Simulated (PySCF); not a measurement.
Cl₄Si, triplet, at the geometry of the source list (a higher spin typed on purpose: for a closed-shell molecule this is an excited state), with bond 4-2 at 2.0 times its length; PBE/STO-3G run with PySCF.

Input for PySCF:
```python
from pyscf import gto, scf, dft

mol = gto.M(
    atom='''
Cl   -1.181000   -1.204500   -1.102000
Si    0.000000    0.000000    0.000000
Cl   -0.787000    1.854300    0.044600
Cl    0.257600   -1.440600    3.754800
Cl    1.839200    0.070500   -0.820000
''',
    basis='sto-3g',
    charge=0,
    spin=2,
    verbose=4,
)

mf = dft.UKS(mol)
mf.xc = 'pbe'
mf.kernel()
```

Output, abridged:

```
PySCF version 2.14.0

[INPUT] verbose = 4
[INPUT] num. atoms = 5
[INPUT] num. electrons = 82
[INPUT] charge = 0
[INPUT] spin (= nelec alpha-beta = 2S) = 2
[INPUT] symmetry False subgroup None
[INPUT] Mole.unit = angstrom
[INPUT] Symbol           X                Y                Z      unit          X                Y                Z       unit  Magmom
[INPUT]  1 Cl    -1.181000000000  -1.204500000000  -1.102000000000 AA   -2.231766553111  -2.276175117039  -2.082478189271 Bohr   0.0
[INPUT]  2 Si     0.000000000000   0.000000000000   0.000000000000 AA    0.000000000000   0.000000000000   0.000000000000 Bohr   0.0
[INPUT]  3 Cl    -0.787000000000   1.854300000000   0.044600000000 AA   -1.487214460033   3.504119152781   0.084281785156 Bohr   0.0
[INPUT]  4 Cl     0.257600000000  -1.440600000000   3.754800000000 AA    0.486793449688  -2.722339455048   7.095543652517 Bohr   0.0
[INPUT]  5 Cl     1.839200000000   0.070500000000  -0.820000000000 AA    3.475584288300   0.133225691782  -1.549575422143 Bohr   0.0

nuclear repulsion = 448.682970456413
number of shells = 25
number of NR pGTOs = 135
number of NR cGTOs = 45
basis = sto-3g
ecp = {}

******** <class 'pyscf.dft.uks.UKS'> ********
method = UKS
initial guess = minao
damping factor = 0
level_shift factor = 0
DIIS = <class 'pyscf.scf.diis.CDIIS'>
diis_start_cycle = 1
diis_space = 8
diis_damp = 0
SCF conv_tol = 1e-09
SCF conv_tol_grad = None
SCF max_cycles = 50
direct_scf = True
direct_scf_tol = 1e-13
number electrons alpha = 42  beta = 40
XC library pyscf.dft.libxc version 7.1.2
    S. Lehtola, C. Steigemann, M. J. T. Oliveira, and M. A. L. Marques,  SoftwareX 7, 1–5 (2018)
XC functionals = pbe
    J. P. Perdew, K. Burke, and M. Ernzerhof,  Phys. Rev. Lett. 77, 3865 (1996)
    J. P. Perdew, K. Burke, and M. Ernzerhof,  Phys. Rev. Lett. 78, 1396 (1997)
    J. P. Perdew, K. Burke, and M. Ernzerhof,  Phys. Rev. Lett. 77, 3865 (1996)
    J. P. Perdew, K. Burke, and M. Ernzerhof,  Phys. Rev. Lett. 78, 1396 (1997)
radial grids:
    Treutler-Ahlrichs [JCP 102, 346 (1995); DOI:10.1063/1.469408] (M4) radial grids

becke partition: Becke, JCP 88, 2547 (1988); DOI:10.1063/1.454033
pruning grids: <function nwchem_prune>
grids dens level: 3
symmetrized grids: False
atomic radii adjust function: <function treutler_atomic_radii_adjust>
small_rho_cutoff = 0
Set gradient conv threshold to 3.16228e-05
tot grids = 94704
init E= -2105.07778096132

cycle= 1 E= -2105.82486449126  delta_E= -0.747  |g|= 0.329  |ddm|= 2.28

cycle= 2 E= -2105.33705722858  delta_E= 0.488  |g|= 0.607  |ddm|= 2.44

cycle= 3 E= -2105.5348113717  delta_E= -0.198  |g|= 0.0952  |ddm|= 2.72

cycle= 4 E= -2105.672775829  delta_E= -0.138  |g|= 0.0488  |ddm|= 2.66

cycle= 5 E= -2105.92946074692  delta_E= -0.257  |g|= 0.0752  |ddm|= 1.63
cycle= 6 E= -2105.89603560703  delta_E= 0.0334  |g|= 0.106  |ddm|= 0.79
cycle= 7 E= -2105.89294361956  delta_E= 0.00309  |g|= 0.11  |ddm|= 0.0302
cycle= 8 E= -2105.92840927896  delta_E= -0.0355  |g|= 0.041  |ddm|= 0.498

cycle= 9 E= -2105.93562924169  delta_E= -0.00722  |g|= 0.0136  |ddm|= 0.286

cycle= 10 E= -2105.93639395712  delta_E= -0.000765  |g|= 0.00622  |ddm|= 0.0908

cycle= 11 E= -2105.93652507988  delta_E= -0.000131  |g|= 0.00272  |ddm|= 0.0382

cycle= 12 E= -2105.66857825891  delta_E= 0.268  |g|= 0.0827  |ddm|= 1.62

cycle= 13 E= -2105.66861114962  delta_E= -3.29e-05  |g|= 0.0826  |ddm|= 0.00057

cycle= 14 E= -2105.66866324317  delta_E= -5.21e-05  |g|= 0.0826  |ddm|= 0.00182

cycle= 15 E= -2105.66864359189  delta_E= 1.97e-05  |g|= 0.0827  |ddm|= 0.00404

cycle= 16 E= -2105.66850048798  delta_E= 0.000143  |g|= 0.083  |ddm|= 0.00603

cycle= 17 E= -2105.66801982525  delta_E= 0.000481  |g|= 0.0844  |ddm|= 0.00849

cycle= 18 E= -2105.93653800743  delta_E= -0.269  |g|= 0.00239  |ddm|= 1.62

cycle= 19 E= -2105.93654774773  delta_E= -9.74e-06  |g|= 0.000904  |ddm|= 0.00946

cycle= 20 E= -2105.66864176448  delta_E= 0.268  |g|= 0.0827  |ddm|= 1.62

cycle= 21 E= -2105.66863627375  delta_E= 5.49e-06  |g|= 0.0827  |ddm|= 0.00032

cycle= 22 E= -2105.66862547354  delta_E= 1.08e-05  |g|= 0.0827  |ddm|= 0.000395

cycle= 23 E= -2105.66863099101  delta_E= -5.52e-06  |g|= 0.0827  |ddm|= 0.000417

cycle= 24 E= -2105.66863044243  delta_E= 5.49e-07  |g|= 0.0827  |ddm|= 0.000707

cycle= 25 E= -2105.66862879824  delta_E= 1.64e-06  |g|= 0.0827  |ddm|= 0.0016

cycle= 26 E= -2105.66860667633  delta_E= 2.21e-05  |g|= 0.0828  |ddm|= 0.00127

cycle= 27 E= -2105.93654771121  delta_E= -0.268  |g|= 0.000949  |ddm|= 1.62

cycle= 28 E= -2105.93654774875  delta_E= -3.75e-08  |g|= 0.000937  |ddm|= 0.00019

cycle= 29 E= -2105.93654790137  delta_E= -1.53e-07  |g|= 0.000897  |ddm|= 0.000828

cycle= 30 E= -2105.66859596502  delta_E= 0.268  |g|= 0.0828  |ddm|= 1.62

cycle= 31 E= -2105.66859862014  delta_E= -2.66e-06  |g|= 0.0828  |ddm|= 0.000384

cycle= 32 E= -2105.66859102513  delta_E= 7.6e-06  |g|= 0.0828  |ddm|= 0.00107

cycle= 33 E= -2105.66858815653  delta_E= 2.87e-06  |g|= 0.0828  |ddm|= 0.000352

cycle= 34 E= -2105.66858831192  delta_E= -1.55e-07  |g|= 0.0828  |ddm|= 0.000266

cycle= 35 E= -2105.6685907721  delta_E= -2.46e-06  |g|= 0.0828  |ddm|= 0.000355

cycle= 36 E= -2105.66870662856  delta_E= -0.000116  |g|= 0.0826  |ddm|= 0.00215

cycle= 37 E= -2105.93654793665  delta_E= -0.268  |g|= 0.000888  |ddm|= 1.62

cycle= 38 E= -2105.93654797224  delta_E= -3.56e-08  |g|= 0.000878  |ddm|= 0.000181

cycle= 39 E= -2105.66867728754  delta_E= 0.268  |g|= 0.0826  |ddm|= 1.62

cycle= 40 E= -2105.66868168786  delta_E= -4.4e-06  |g|= 0.0826  |ddm|= 0.000122

cycle= 41 E= -2105.66867906262  delta_E= 2.63e-06  |g|= 0.0826  |ddm|= 0.000329

cycle= 42 E= -2105.66868122952  delta_E= -2.17e-06  |g|= 0.0826  |ddm|= 0.000311

cycle= 43 E= -2105.66867826909  delta_E= 2.96e-06  |g|= 0.0826  |ddm|= 0.000375

cycle= 44 E= -2105.66867569667  delta_E= 2.57e-06  |g|= 0.0826  |ddm|= 0.000177

cycle= 45 E= -2105.66867622351  delta_E= -5.27e-07  |g|= 0.0826  |ddm|= 0.000209

cycle= 46 E= -2105.93654800109  delta_E= -0.268  |g|= 0.00087  |ddm|= 1.62

cycle= 47 E= -2105.93654802952  delta_E= -2.84e-08  |g|= 0.000862  |ddm|= 0.000175

cycle= 48 E= -2105.66856539251  delta_E= 0.268  |g|= 0.0829  |ddm|= 1.62

cycle= 49 E= -2105.66856512867  delta_E= 2.64e-07  |g|= 0.0829  |ddm|= 1.98e-05

cycle= 50 E= -2105.66856555117  delta_E= -4.23e-07  |g|= 0.0829  |ddm|= 0.000112
SCF not converged.
SCF energy = -2105.66856555117 after 50 cycles  <S^2> = 2.0008796  2S+1 = 3.0005864
```

The run did not converge; its last values are not results.
